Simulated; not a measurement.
# B₂ (singlet): correlated methods under varied settings at distance B1–B2 = 1.507 Å

Aim: run B₂ (singlet) at one geometry under a spread of methods and options, and see what each costs and gives.

Program: an electronic-structure code, Gaussian basis. Level of theory: the settings change from run to run. These are calculated values, not measurements.

29 further runs of the same task are left out: 6 for a known fault of the program, 19 that didn't finish, 4 set aside as unsound or not needed.

## (1) The system

The geometry derives from a PBE0/def2-TZVP stationary point (not a proven minimum). One bond is set to the value named and the two fragments are kept rigid.

2 atoms, charge 0, spin multiplicity 1.

Atoms are counted from 1 here; the program's logs count them from 0.

Bond lengths: B1–B2 1.507 Å.

## (2) BCCD(T) on RHF/cc-pVDZ

The input, in.yaml:

```yaml
crystal:
  periodic: [false, false, false]
  atoms:
    - {symbol: B, position_ang: [0.000000, 0.000000, 0.000000]}
    - {symbol: B, position_ang: [0.000000, 0.000000, 1.507000]}
basis:
  gaussian: {orbitals: cc-pVDZ, fitting: {mean_field: def2-universal-jkfit}}
magnetization: {spin_polarized: false}
correlation: {method: bccd_t, electrons: valence, diis_vectors: 12}
output: {forces: true}
```

The run is started by

```console
$ dft run in.yaml --threads 1 --pin off --events-out ev --progress --plain --max-ram 2393MiB
```

Output (excerpt; [...] marks lines left out):

```text
Functional definition: HF
  name "HF"
  cite "Fock, Z. Phys. 61, 126 (1930) doi:10.1007/BF01340294"
  parent pbe
[...]
150 factors; integrals over basis functions are off by at most 3.8e-2 eV
[...]
mean field -1334.21351914 eV, -49.0314424659 hartree, gradient 7.5e-6 eV, S^2 0.000000; 11 other end points of the search recorded, 0 dependent functions left out; unrestricted orbitals would lower it
[...]
determinant -1334.21351914 eV, -49.0314424659 hartree, with singles and doubles -1338.82802668 eV, -49.2010224902 hartree
determinant -1334.06021544 eV, -49.0258086589 hartree, with singles and doubles -1339.32033954 eV, -49.2191146541 hartree
determinant -1333.97137916 eV, -49.0225439857 hartree, with singles and doubles -1337.88382160 eV, -49.1663235934 hartree
determinant -1334.21351914 eV, -49.0314424659 hartree, with singles and doubles -1339.22806407 eV, -49.2157235933 hartree
determinant -1334.06021544 eV, -49.0258086589 hartree, with singles and doubles -1339.32541168 eV, -49.2193010520 hartree
unrestricted determinant -1336.99984475 eV, -49.1338380433 hartree, S^2 1.9374
2 core orbitals not correlated: weight in the atoms' cores, before any rotation towards them, 1.000 or more for the frozen orbitals, at most 0.000 for the correlated occupied ones
reference -1334.06021544 eV, -49.0258086589 hartree; 3, 3 occupied and 23, 23 virtual orbitals, 150 factors
second order -4.23739169 eV of doubles, -0.00000000 eV of singles
cycle   1  -5.20011439 eV  change    6.5e-2 eV  update   1.5e-2
[...]
cycle  15  -5.21860942 eV  change   -1.1e-6 eV  update   3.2e-7
perturbative correction -0.45184349 eV, -0.0166049420 hartree
WARN: these amplitudes may be one of several solutions (largest doubles amplitude 0.34, level shift 0.40 eV)
[...]
Total energy: -1339.73066835 eV, -49.2341939597 hartree
Atom 0 at     0.000000     0.000000     0.000000 Å, force    -0.000000     0.000000    -4.100035 eV/Å
Atom 1 at     0.000000     0.000000     1.507000 Å, force     0.000000    -0.000000     4.100035 eV/Å
Dipole moment:     0.000000    -0.000000     0.000000 e Å
```

Wall time 0.85 s (1 thread of AMD EPYC 7B13, shared host).

From the report: correlation -5.6705 eV; largest double amplitude 0.34. The report flags that the cluster equations may have other roots.

## (3) CASSCF(4,4)/cc-pVDZ

The input, in.yaml:

```yaml
crystal:
  periodic: [false, false, false]
  atoms:
    - {symbol: B, position_ang: [0.000000, 0.000000, 0.000000]}
    - {symbol: B, position_ang: [0.000000, 0.000000, 1.507000]}
basis:
  gaussian: {orbitals: cc-pVDZ}
correlation: {active_space: {window: {electrons: 4, orbitals: 4}}}
scf: {lower_state_search: off}
output: {forces: true}
```

Launched as before.

Output (excerpt; [...] marks lines left out):

```text
Functional definition: HF
  name "HF"
  cite "Fock, Z. Phys. 61, 126 (1930) doi:10.1007/BF01340294"
  parent pbe
[...]
266 factors; integrals over basis functions are off by at most 1.3e-3 eV
[...]
mean field -1334.05972987 eV, -49.0257908144 hartree, gradient 1.0e-6 eV, S^2 0.000000; 0 other end points of the search recorded, 0 dependent functions left out
reference -1334.05972987 eV, -49.0257908144 hartree; 5, 5 occupied and 23, 23 virtual orbitals, 266 factors
state -1336.40750141 eV, -49.1120698272 hartree
[...]
Total energy: -1336.40750141 eV, -49.1120698272 hartree
Atom 0 at     0.000000     0.000000     0.000000 Å, force    -0.000000    -0.000000    -2.174845 eV/Å
Atom 1 at     0.000000     0.000000     1.507000 Å, force     0.000000     0.000000     2.174845 eV/Å
Dipole moment:    -0.000000    -0.000000     0.000000 e Å
Checks for a lower state left out: stability, starts, cluster_reference, orbital_swaps, neighbouring_geometries, increment
```

Wall time 0.15 s (1 thread of AMD EPYC 7B13, shared host).

From the report: 36 determinants; active occupations 1.54, 1.00, 1.00, 0.46.

## (4) CASCI(4,2)/STO-3G

The input, in.yaml:

```yaml
crystal:
  periodic: [false, false, false]
  atoms:
    - {symbol: B, position_ang: [0.000000, 0.000000, 0.000000]}
    - {symbol: B, position_ang: [0.000000, 0.000000, 1.507000]}
basis:
  gaussian: {orbitals: STO-3G}
correlation: {active_space: {window: {electrons: 4, orbitals: 2}, fixed_orbitals: true}}
scf: {lower_state_search: light}
```

The command is unchanged.

Output (excerpt; [...] marks lines left out):

```text
Functional definition: HF
  name "HF"
  cite "Fock, Z. Phys. 61, 126 (1930) doi:10.1007/BF01340294"
  parent pbe
[...]
126 factors; integrals over basis functions are off by at most 2.2e-4 eV
[...]
a density is far from that of the atoms, so the factors are made again for it
131 factors; integrals over basis functions are off by at most 2.0e-5 eV
[...]
mean field -1314.20872969 eV, -48.2962800135 hartree, gradient 2.0e-6 eV, S^2 0.000000; 11 other end points of the search recorded, 0 dependent functions left out
reference -1314.20872969 eV, -48.2962800135 hartree; 5, 5 occupied and 5, 5 virtual orbitals, 131 factors
state -1314.20872969 eV, -48.2962800135 hartree
Total energy: -1314.20872969 eV, -48.2962800135 hartree
```

Wall time 0.15 s (1 thread of AMD EPYC 7B13, shared host).

From the report: 1 determinant; active occupations 2.00, 2.00. With so small a space the active step adds no correlation: the energy is the mean field's.

## (5) CCSDT(Q)/B on RHF/cc-pVDZ

The input, in.yaml:

```yaml
crystal:
  periodic: [false, false, false]
  atoms:
    - {symbol: B, position_ang: [0.000000, 0.000000, 0.000000]}
    - {symbol: B, position_ang: [0.000000, 0.000000, 1.507000]}
basis:
  gaussian: {orbitals: cc-pVDZ}
magnetization: {spin_polarized: false}
correlation: {method: ccsdt_q_b, electrons: all, diis_vectors: 4}
```

The command is unchanged.

Output (excerpt; [...] marks lines left out):

```text
Functional definition: HF
  name "HF"
  cite "Fock, Z. Phys. 61, 126 (1930) doi:10.1007/BF01340294"
  parent pbe
[...]
489 factors; integrals over basis functions are off by at most 1.2e-7 eV
[...]
mean field -1334.21331863 eV, -49.0314350974 hartree, gradient 1.1e-6 eV, S^2 0.000000; 11 other end points of the search recorded, 0 dependent functions left out; unrestricted orbitals would lower it
[...]
determinant -1334.21331863 eV, -49.0314350974 hartree, with singles and doubles -1338.88770368 eV, -49.2032155796 hartree
determinant -1334.05973041 eV, -49.0257908345 hartree, with singles and doubles -1339.38464731 eV, -49.2214779210 hartree
determinant -1333.97134362 eV, -49.0225426799 hartree, with singles and doubles -1337.94745683 eV, -49.1686621450 hartree
determinant -1334.21331863 eV, -49.0314350974 hartree, with singles and doubles -1339.29419083 eV, -49.2181537067 hartree
determinant -1334.05973041 eV, -49.0257908345 hartree, with singles and doubles -1339.38958044 eV, -49.2216592104 hartree
unrestricted determinant -1337.00029301 eV, -49.1338545168 hartree, S^2 1.9374
reference -1334.05973041 eV, -49.0257908345 hartree; 5, 5 occupied and 23, 23 virtual orbitals, 489 factors
second order -4.32014366 eV of doubles, -0.00000000 eV of singles
cycle   1  -4.69728306 eV  change   -4.8e-1 eV  update   1.3e-1
[...]
cycle  40  -5.82102364 eV  change    1.9e-7 eV  update   2.1e-7
perturbative correction -0.09705351 eV, -0.0035666509 hartree
WARN: these amplitudes may be one of several solutions (largest doubles amplitude 0.51, level shift 0.40 eV)
Total energy: -1339.97780757 eV, -49.2432761585 hartree
```

Run time: 3.4 s. Hardware: 1 thread of AMD EPYC 7B13, shared host.

From the report: correlation -5.9181 eV; T1 0.028; largest double amplitude 0.51. The report flags that the cluster equations may have other roots.

## (6) FCI/6-31G

The input, in.yaml:

```yaml
crystal:
  periodic: [false, false, false]
  atoms:
    - {symbol: B, position_ang: [0.000000, 0.000000, 0.000000]}
    - {symbol: B, position_ang: [0.000000, 0.000000, 1.507000]}
basis:
  gaussian: {orbitals: 6-31G}
correlation: {method: fci, electrons: outside_noble_gas}
output: {forces: true}
```

Same command.

Output (excerpt; [...] marks lines left out):

```text
Functional definition: HF
  name "HF"
  cite "Fock, Z. Phys. 61, 126 (1930) doi:10.1007/BF01340294"
  parent pbe
[...]
396 factors; integrals over basis functions are off by at most 1.0e-7 eV
[...]
mean field -1333.43498595 eV, -49.0028318989 hartree, gradient 5.3e-6 eV, S^2 0.000000; 10 other end points of the search recorded, 0 dependent functions left out; unrestricted orbitals would lower it
[...]
determinant -1333.40076907 eV, -49.0015744519 hartree, with singles and doubles -1337.92671238 eV, -49.1678998007 hartree
determinant -1333.13341436 eV, -48.9917493473 hartree, with singles and doubles -1336.06426528 eV, -49.0994561320 hartree
unrestricted determinant -1336.38382785 eV, -49.1111998400 hartree, S^2 1.9353
2 core orbitals not correlated: weight in the atoms' cores, before any rotation towards them, 1.000 or more for the frozen orbitals, at most 0.000 for the correlated occupied ones
reference -1333.40076907 eV, -49.0015744519 hartree; 3, 3 occupied and 13, 13 virtual orbitals, 396 factors
state -1338.36936328 eV, -49.1841669211 hartree
[...]
Total energy: -1338.36936328 eV, -49.1841669211 hartree
Atom 0 at     0.000000     0.000000     0.000000 Å, force    -0.000000    -0.000000    -3.973280 eV/Å
Atom 1 at     0.000000     0.000000     1.507000 Å, force     0.000000     0.000000     3.973280 eV/Å
Dipole moment:     0.000000     0.000000    -0.000000 e Å
```

Wall time 1.4 s (1 thread of AMD EPYC 7B13, shared host).

From the report: 39,344 determinants, symmetry Ag.

## (7) MP2 on RHF/cc-pVDZ

The input, in.yaml:

```yaml
crystal:
  periodic: [false, false, false]
  atoms:
    - {symbol: B, position_ang: [0.000000, 0.000000, 0.000000]}
    - {symbol: B, position_ang: [0.000000, 0.000000, 1.507000]}
basis:
  gaussian: {orbitals: cc-pVDZ}
magnetization: {spin_polarized: false}
correlation: {method: mp2, electrons: valence}
scf: {lower_state_search: off}
```

The command is unchanged.

Output (excerpt; [...] marks lines left out):

```text
Functional definition: HF
  name "HF"
  cite "Fock, Z. Phys. 61, 126 (1930) doi:10.1007/BF01340294"
  parent pbe
[...]
266 factors; integrals over basis functions are off by at most 1.3e-3 eV
[...]
mean field -1334.05972987 eV, -49.0257908144 hartree, gradient 1.0e-6 eV, S^2 0.000000; 0 other end points of the search recorded, 0 dependent functions left out
2 core orbitals not correlated: weight in the atoms' cores, before any rotation towards them, 1.000 or more for the frozen orbitals, at most 0.000 for the correlated occupied ones
reference -1334.05972987 eV, -49.0257908144 hartree; 3, 3 occupied and 23, 23 virtual orbitals, 266 factors
second order -4.23869371 eV of doubles, -0.00000000 eV of singles
Total energy: -1338.29842358 eV, -49.1815599353 hartree
Checks for a lower state left out: stability, starts, cluster_reference, orbital_swaps, neighbouring_geometries, increment
```

It took 0.09 s on 1 thread of AMD EPYC 7B13, shared host.

## (8) BCCD on UHF/cc-pVDZ

The input, in.yaml:

```yaml
crystal:
  periodic: [false, false, false]
  atoms:
    - {symbol: B, position_ang: [0.000000, 0.000000, 0.000000]}
    - {symbol: B, position_ang: [0.000000, 0.000000, 1.507000]}
basis:
  gaussian: {orbitals: cc-pVDZ, point_charges: [{charge: 0.50, position_ang: [4.049, 0.208, -1.000]}]}
magnetization: {spin_polarized: true, initial_magnetization: 0}
correlation: {method: bccd, electrons: outside_noble_gas, diis_vectors: 12}
output: {forces: true}
```

Launched as before.

Output (excerpt; [...] marks lines left out):

```text
Functional definition: HF
  name "HF"
  cite "Fock, Z. Phys. 61, 126 (1930) doi:10.1007/BF01340294"
  parent pbe
[...]
266 factors; integrals over basis functions are off by at most 1.3e-3 eV
[...]
mean field -1337.02676366 eV, -49.1348272951 hartree, gradient 1.5e-8 eV, S^2 1.936794; 27 other end points of the search recorded, 0 dependent functions left out
determinant -1337.02676366 eV, -49.1348272951 hartree, with singles and doubles -1339.92139710 eV, -49.2412031121 hartree
determinant -1337.00745547 eV, -49.1341177325 hartree, with singles and doubles -1339.91627150 eV, -49.2410147499 hartree
determinant -1336.25795907 eV, -49.1065742478 hartree, with singles and doubles -1339.31323200 eV, -49.2188534569 hartree
determinant -1336.11584125 eV, -49.1013515140 hartree, with singles and doubles -1339.18147406 eV, -49.2140114418 hartree
[...]
determinant -1337.00745547 eV, -49.1341177325 hartree, with singles and doubles -1339.96099421 eV, -49.2426582791 hartree
2 core orbitals not correlated: weight in the atoms' cores, before any rotation towards them, 1.000 or more for the frozen orbitals, at most 0.000 for the correlated occupied ones
reference -1337.02676366 eV, -49.1348272951 hartree; 3, 3 occupied and 23, 23 virtual orbitals, 266 factors
second order -1.96898858 eV of doubles, -0.00000000 eV of singles
cycle   1  -2.95868998 eV  change   -2.0e-2 eV  update   2.9e-2
[...]
cycle  12  -2.92826958 eV  change   -4.9e-9 eV  update   2.4e-9
WARN: the results are in doubt because among natural orbitals full CI differs from the method by +0.383 eV
[...]
Total energy: -1339.95503324 eV, -49.2424392174 hartree
Atom 0 at     0.000000     0.000000     0.000000 Å, force     0.019214     0.000987    -2.943205 eV/Å
Atom 1 at     0.000000     0.000000     1.507000 Å, force     0.000754     0.000039     2.937992 eV/Å
Dipole moment:    -0.073001    -0.003750     0.062771 e Å
In doubt: among natural orbitals full CI differs from the method by +0.383 eV
```

Wall time 4.5 s (1 thread of AMD EPYC 7B13, shared host).

From the report: ⟨S²⟩ of the determinant 1.937 (pure singlet: 0.00); correlation -2.9283 eV; largest double amplitude 0.16. The determinant is far from a pure spin state, so its energy mixes those of several spin states (harmless only where they are near-degenerate, as at dissociation). The program marks this result as in doubt; its last lines say why.

## (9) CCSDT/cc-pVDZ

The input, in.yaml:

```yaml
crystal:
  periodic: [false, false, false]
  atoms:
    - {symbol: B, position_ang: [0.000000, 0.000000, 0.000000]}
    - {symbol: B, position_ang: [0.000000, 0.000000, 1.507000]}
basis:
  gaussian: {orbitals: cc-pVDZ, point_charges: [{charge: -0.50, position_ang: [4.479, -0.700, 0.363]}]}
magnetization: {spin_polarized: true, initial_magnetization: 0}
hamiltonian: {xc: {name: PBE0}, pseudopotentials: {relativity: none}}
correlation: {method: ccsdt, electrons: outside_noble_gas}
scf: {lower_state_search: off}
```

Same command.

Output (excerpt; [...] marks lines left out):

```text
Functional definition: PBE0
  name "PBE0"
  cite "Adamo & Barone, J. Chem. Phys. 110, 6158 (1999) doi:10.1063/1.478522"
  cite "Perdew, Burke & Ernzerhof, Phys. Rev. Lett. 77, 3865 (1996) doi:10.1103/PhysRevLett.77.3865"
  parent pbe
[...]
489 factors; integrals over basis functions are off by at most 1.2e-7 eV
[...]
mean field -1341.19703274 eV, -49.2880818573 hartree, gradient 6.0e-6 eV, S^2 0.000000; 0 other end points of the search recorded, 0 dependent functions left out
2 core orbitals not correlated: weight in the atoms' cores, before any rotation towards them, 1.000 or more for the frozen orbitals, at most 0.000 for the correlated occupied ones
reference -1333.95250894 eV, -49.0218505180 hartree; 3, 3 occupied and 23, 23 virtual orbitals, 489 factors
second order -4.60166960 eV of doubles, -0.12735050 eV of singles
cycle   1  -4.76261487 eV  change   -3.8e-1 eV  update   1.2e-1
[...]
cycle  33  -5.87780279 eV  change    3.5e-8 eV  update   1.7e-7
WARN: these amplitudes may be one of several solutions (largest doubles amplitude 0.39, level shift 1.25 eV)
Total energy: -1339.83031173 eV, -49.2378557865 hartree
Checks for a lower state left out: stability, starts, cluster_reference, orbital_swaps, neighbouring_geometries, increment
```

Run time: 2.3 s. Hardware: 1 thread of AMD EPYC 7B13, shared host.

From the report: ⟨S²⟩ of the determinant 0.000 (pure singlet: 0.00); correlation -5.8778 eV; T1 0.015; largest double amplitude 0.39. The orbitals are Kohn-Sham ones, so correlation energy and T1 don't compare with those on Hartree-Fock orbitals. The report flags that the cluster equations may have other roots.

## (10) CCSD on RHF/x2c-TZVPPall

The input, in.yaml:

```yaml
crystal:
  periodic: [false, false, false]
  atoms:
    - {symbol: B, position_ang: [0.000000, 0.000000, 0.000000]}
    - {symbol: B, position_ang: [0.000000, 0.000000, 1.507000]}
basis:
  gaussian: {orbitals: x2c-TZVPPall}
magnetization: {spin_polarized: false}
correlation: {method: ccsd, electrons: valence}
accuracy: high
```

Launched as before.

Output (excerpt; [...] marks lines left out):

```text
Functional definition: HF
  name "HF"
  cite "Fock, Z. Phys. 61, 126 (1930) doi:10.1007/BF01340294"
  parent pbe
[...]
867 factors; integrals over basis functions are off by at most 3.3e-9 eV
[...]
mean field -1334.85015576 eV, -49.0548384302 hartree, gradient 1.5e-8 eV, S^2 0.000000; 11 other end points of the search recorded, 0 dependent functions left out; unrestricted orbitals would lower it
[...]
determinant -1334.85015576 eV, -49.0548384302 hartree, with singles and doubles -1339.87975241 eV, -49.2396726980 hartree
determinant -1334.69432250 eV, -49.0491116637 hartree, with singles and doubles -1339.24891915 eV, -49.2164900034 hartree
determinant -1334.64373693 eV, -49.0472526783 hartree, with singles and doubles -1340.53717689 eV, -49.2638326020 hartree
determinant -1334.64373693 eV, -49.0472526783 hartree, with singles and doubles -1340.40314483 eV, -49.2589070148 hartree
[...]
determinant -1334.64373693 eV, -49.0472526783 hartree, with singles and doubles -1340.40708206 eV, -49.2590517051 hartree
determinant -1334.64373693 eV, -49.0472526783 hartree, with singles and doubles -1340.40708132 eV, -49.2590516778 hartree
unrestricted determinant -1337.63178433 eV, -49.1570613948 hartree, S^2 1.9434
2 core orbitals not correlated: weight in the atoms' cores, before any rotation towards them, 1.000 or more for the frozen orbitals, at most 0.000 for the correlated occupied ones
reference -1334.64373693 eV, -49.0472526783 hartree; 3, 3 occupied and 57, 57 virtual orbitals, 867 factors
second order -4.87751733 eV of doubles, -0.00000000 eV of singles
cycle   1  -5.76334677 eV  change   -1.6e-6 eV  update   2.4e-6
[...]
cycle  20  -5.76335252 eV  change   2.4e-10 eV  update  2.4e-10
WARN: the results are in doubt because among natural orbitals full CI differs from the method by -0.199 eV
Total energy: -1340.40708945 eV, -49.2590519768 hartree
Relativity: scalar
In doubt: among natural orbitals full CI differs from the method by -0.199 eV
```

Wall time 4.9 s (1 thread of AMD EPYC 7B13, shared host).

From the report: correlation -5.7634 eV; T1 0.040; largest double amplitude 0.30. Mind the lines of doubt at the end of the log.

## (11) The runs in one table

Where basis and cores are those of an earlier FCI/cc-pVDZ run (-1339.9530 eV), and the state is the same kind, the miss against it is given. † marks a result that the program doubts.

```csv
level,correlated,functions,energy (eV),from FCI (meV),time
BCCD(T) on RHF/cc-pVDZ †,valence,28,-1339.7307,222.3,0.85 s
"CASSCF(4,4)/cc-pVDZ",,28,-1336.4075,3545.5,0.15 s
"CASCI(4,2)/STO-3G",,10,-1314.2087,,0.15 s
CCSDT(Q)/B on RHF/cc-pVDZ †,all,28,-1339.9778,,3.4 s
FCI/6-31G,outside noble gas,18,-1338.3694,,1.4 s
MP2 on RHF/cc-pVDZ,valence,28,-1338.2984,1654.6,0.09 s
BCCD on UHF/cc-pVDZ (beside a point charge) †,outside noble gas,28,-1339.9550,,4.5 s
"CCSDT/cc-pVDZ (beside a point charge, on PBE0 orbitals) †",outside noble gas,28,-1339.8303,,2.3 s
CCSD on RHF/x2c-TZVPPall †,valence,62,-1340.4071,,4.9 s
```

## (12) Summary of results

| quantity | value |
| --- | --- |
| runs | 9 |
| quickest | MP2 on RHF/cc-pVDZ, 0.09 s |
| slowest | CCSD on RHF/x2c-TZVPPall †, 4.9 s |

**Reading.** Total energies in different bases, with other cores or another treatment of relativity can't be set against each other. CCSD on RHF/x2c-TZVPPall † took 54 times as long as MP2 on RHF/cc-pVDZ; the jobs differ in more than the method. Among the correlated runs with a miss given, it spans +222 to +1655 meV. Hartree-Fock, CASSCF and CASCI lack dynamic correlation by design.
